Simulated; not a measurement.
# CH4O (triplet): correlated methods under varied settings at distance O1–H3 along a hydrogen transfer = 1.125 Å

Aim: run CH4O (triplet) at one geometry under a spread of methods and options, and see what each costs and gives.

Program: an electronic-structure code, Gaussian basis. Level of theory: the settings change from run to run. These are calculated values, not measurements.

9 further runs of the same task are left out: 7 that didn't finish, 2 set aside as unsound or not needed.

## Step 1: The system

The geometry derives from fragments relaxed apart (PBE0/def2-TZVP) and kept rigid, so it is no stationary point. A hydrogen atom is moved between rigid fragments.

6 atoms, charge 0, spin multiplicity 3.

Atoms are counted from 1 here; the program's logs count them from 0.

Bond lengths: O1–H2 0.960 Å, O1–H3 1.125 Å, H3–C4 1.214 Å, C4–H5 1.079 Å, C4–H6 1.079 Å. Angles: H2–O1–H3 105.1°, O1–H3–C4 180.0°, H3–C4–H5 112.6°, H3–C4–H6 112.6°, H5–C4–H6 134.8°.

## Step 2: CCSDT(Q)/B/6-31G

File in.yaml:

```yaml
crystal:
  periodic: [false, false, false]
  atoms:
    - {symbol: O, position_ang: [-1.077538, -0.029147, 0.000000]}
    - {symbol: H, position_ang: [-1.326848, 0.897428, 0.000000]}
    - {symbol: H, position_ang: [0.047462, -0.029147, 0.000000]}
    - {symbol: C, position_ang: [1.261462, -0.029147, 0.000000]}
    - {symbol: H, position_ang: [1.675930, -0.029147, 0.996161]}
    - {symbol: H, position_ang: [1.675930, -0.029147, -0.996161]}
basis:
  gaussian: {orbitals: 6-31G, point_charges: [{charge: 0.50, position_ang: [4.969, -0.740, 0.242]}]}
magnetization: {spin_polarized: false, initial_magnetization: 2}
hamiltonian: {xc: {name: B3LYP}}
correlation: {method: ccsdt_q_b, electrons: outside_noble_gas, diis_vectors: 2}
accuracy: high
```

Run with:

```sh
$ dft run in.yaml --threads 1 --pin off --events-out ev --progress --plain --max-ram 2393MiB
```

Standard output (excerpt; [...] marks lines left out):

```text
Functional definition: B3LYP
  name "B3LYP"
  cite "Stephens, Devlin, Chabalowski & Frisch, J. Phys. Chem. 98, 11623 (1994) doi:10.1021/j100096a001"
  cite "Becke, Phys. Rev. A 38, 3098 (1988) doi:10.1103/PhysRevA.38.3098"
  cite "Lee, Yang & Parr, Phys. Rev. B 37, 785 (1988) doi:10.1103/PhysRevB.37.785"
  cite "Vosko, Wilk & Nusair, Can. J. Phys. 58, 1200 (1980) doi:10.1139/p80-159"
[...]
588 factors; integrals over basis functions are off by at most 3.5e-9 eV
[...]
mean field -3143.43386589 eV, -115.5190638755 hartree, gradient 2.5e-8 eV, S^2 2.000000; 1 other end points of the search recorded, 0 dependent functions left out
2 core orbitals not correlated: weight in the atoms' cores, before any rotation towards them, 1.000 or more for the frozen orbitals, at most 0.000 for the correlated occupied ones
reference -3124.73215076 eV, -114.8317885210 hartree; 8, 6 occupied and 16, 18 virtual orbitals, 588 factors
second order -5.56426969 eV of doubles, -0.37075585 eV of singles
cycle   1  -6.05152730 eV  change   -1.1e-1 eV  update   6.4e-2
[...]
cycle  38  -6.45294204 eV  change  -3.7e-10 eV  update  9.9e-10
perturbative correction -0.01724335 eV, -0.0006336815 hartree
Total energy: -3131.20233616 eV, -115.0695634485 hartree
```

Run time: 13 s. Hardware: 1 thread of Intel Xeon Platinum 8488C, shared host; peak memory 0.31 GiB.

From the report: correlation -6.4702 eV; T1 0.021; largest double amplitude 0.04. The orbitals are Kohn-Sham ones, so correlation energy and T1 don't compare with those on Hartree-Fock orbitals.

## Step 3: MP2 on UHF/def2-SVP

in.yaml, as its differences from that of step 2:

```diff
@@ -10,6 +10,4 @@
 basis:
-  gaussian: {orbitals: 6-31G, point_charges: [{charge: 0.50, position_ang: [4.969, -0.740, 0.242]}]}
-magnetization: {spin_polarized: false, initial_magnetization: 2}
-hamiltonian: {xc: {name: B3LYP}}
-correlation: {method: ccsdt_q_b, electrons: outside_noble_gas, diis_vectors: 2}
-accuracy: high
+  gaussian: {orbitals: def2-SVP}
+magnetization: {spin_polarized: true, initial_magnetization: 2}
+correlation: {method: mp2, electrons: outside_noble_gas}
```

The command is unchanged.

Standard output:

```text
Functional definition: HF
  name "HF"
  cite "Fock, Z. Phys. 61, 126 (1930) doi:10.1007/BF01340294"
  parent pbe
  exchange = exact_x
  correlation = 0
486 factors; integrals over basis functions are off by at most 1.3e-3 eV
mean field evaluation 1: about -3121.8148 eV, gradient 2.1e1 eV
mean field evaluation 2: about -3121.8157 eV, gradient 2.1e1 eV
mean field evaluation 4: about -3124.0087 eV, gradient 2.8e0 eV
mean field evaluation 8: about -3124.1093 eV, gradient 2.0e-1 eV
mean field evaluation 16: about -3122.1044 eV, gradient 2.8e-2 eV
mean field -3124.11054141 eV, -114.8089447988 hartree, gradient 3.2e-6 eV, S^2 2.042913; 3 other end points of the search recorded, 0 dependent functions left out
2 core orbitals not correlated: weight in the atoms' cores, before any rotation towards them, 1.000 or more for the frozen orbitals, at most 0.000 for the correlated occupied ones
reference -3124.11054141 eV, -114.8089447988 hartree; 8, 6 occupied and 38, 40 virtual orbitals, 486 factors
second order -8.34363872 eV of doubles, -0.00000000 eV of singles
Total energy: -3132.45418013 eV, -115.1155678662 hartree
```

It took 0.36 s on 1 thread of Intel Xeon Platinum 8488C, shared host.

From the report: ⟨S²⟩ of the determinant 2.043 (pure triplet: 2.00).

## Step 4: MP2 on UHF/cc-pVDZ

in.yaml, as its differences from that of step 3:

```diff
@@ -10,4 +10,5 @@
 basis:
-  gaussian: {orbitals: def2-SVP}
+  gaussian: {orbitals: cc-pVDZ}
 magnetization: {spin_polarized: true, initial_magnetization: 2}
-correlation: {method: mp2, electrons: outside_noble_gas}
+correlation: {method: mp2, electrons: valence}
+output: {forces: true}
```

Same command.

Standard output (excerpt; [...] marks lines left out):

```text
Functional definition: HF
  name "HF"
  cite "Fock, Z. Phys. 61, 126 (1930) doi:10.1007/BF01340294"
  parent pbe
[...]
433 factors; integrals over basis functions are off by at most 1.4e-3 eV
[...]
mean field -3126.82009070 eV, -114.9085188986 hartree, gradient 2.1e-6 eV, S^2 2.042946; 3 other end points of the search recorded, 0 dependent functions left out
2 core orbitals not correlated: weight in the atoms' cores, before any rotation towards them, 1.000 or more for the frozen orbitals, at most 0.000 for the correlated occupied ones
reference -3126.82009070 eV, -114.9085188986 hartree; 8, 6 occupied and 38, 40 virtual orbitals, 433 factors
second order -8.37411752 eV of doubles, -0.00000000 eV of singles
[...]
Total energy: -3135.19420822 eV, -115.2162620412 hartree
Atom 0 at    -1.077538    -0.029147     0.000000 Å, force    -0.323544    -0.897821    -0.000000 eV/Å
Atom 1 at    -1.326848     0.897428     0.000000 Å, force     0.233188     0.704273     0.000000 eV/Å
Atom 2 at     0.047462    -0.029147     0.000000 Å, force    -2.252099     0.023831     0.000000 eV/Å
Atom 3 at     1.261462    -0.029147     0.000000 Å, force     1.297135     0.247241    -0.000000 eV/Å
Atom 4 at     1.675930    -0.029147     0.996161 Å, force     0.522660    -0.038762     0.200815 eV/Å
Atom 5 at     1.675930    -0.029147    -0.996161 Å, force     0.522660    -0.038762    -0.200815 eV/Å
Dipole moment:     0.295038     0.307312     0.000000 e Å
```

Wall time 0.63 s (1 thread of Intel Xeon Platinum 8488C, shared host).

From the report: ⟨S²⟩ of the determinant 2.043 (pure triplet: 2.00).

## Step 5: All runs side by side

Where basis and cores are those of an earlier UCCSDT(Q)/cc-pVDZ run (-3136.2862 eV), and the state is the same kind, the miss against it is given.

```csv
level,correlated,functions,energy (eV),from UCCSDT(Q) (meV),time
"CCSDT(Q)/B/6-31G (beside a point charge, on B3LYP orbitals)",outside noble gas,26,-3131.2023,,13 s
MP2 on UHF/def2-SVP,outside noble gas,48,-3132.4542,,0.36 s
MP2 on UHF/cc-pVDZ,valence,48,-3135.1942,1092.0,0.63 s
```

## Step 6: Outcome

| quantity | value |
| --- | --- |
| runs | 3 |
| quickest | MP2 on UHF/def2-SVP, 0.36 s |
| slowest | CCSDT(Q)/B/6-31G (beside a point charge, on B3LYP orbitals), 13 s |

In words: Total energies in different bases, with other cores or another treatment of relativity can't be set against each other. CCSDT(Q)/B/6-31G (beside a point charge, on B3LYP orbitals) took 36 times as long as MP2 on UHF/def2-SVP; the jobs differ in more than the method.
